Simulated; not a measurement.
A calculation on 1T (CdI2-type) HfSe2 returned lattice constant a 3.770 Å, lattice parameter c 6.838 Å.

For reference: lattice constant a 3.748 Å (measured, temperature not stated, no zero-point or thermal correction; as tabulated in Björkman (2014), arXiv:1406.2436); lattice parameter c 6.153 Å (measured, temperature not stated, zero-point anharmonic expansion removed (computed with revB86b-DF2); no thermal correction; as tabulated in Björkman (2014), arXiv:1406.2436).

**Question.** Which level of theory produced these numbers?
(A) HSE06
(B) PBE-D4
(C) PBE
(D) PBE+SOC

**Answer.** A, HSE06

The others give: PBE-D4 3.729 Å, 6.175 Å; PBE 3.773 Å, 7.023 Å; PBE+SOC 3.770 Å, 7.023 Å.

Unless a cell is named, each level is at its own relaxed cell (HSE06 28.06, PBE 28.86, PBE+SOC 28.82, PBE-D4 24.79 Å³/atom).

Caveats: for a layered or molecular solid the relaxed cell lies over 5 % above the published volume, where the minimum can be shallow (PBE, PBE+SOC, HSE06); the cell comes from a level without a dispersion term, which matters for the spacing of layers, chains or molecules (PBE, PBE+SOC, HSE06). The program's density-functional and Hartree–Fock values are scalar-relativistic unless marked +SOC, with PAW data made under PBE.
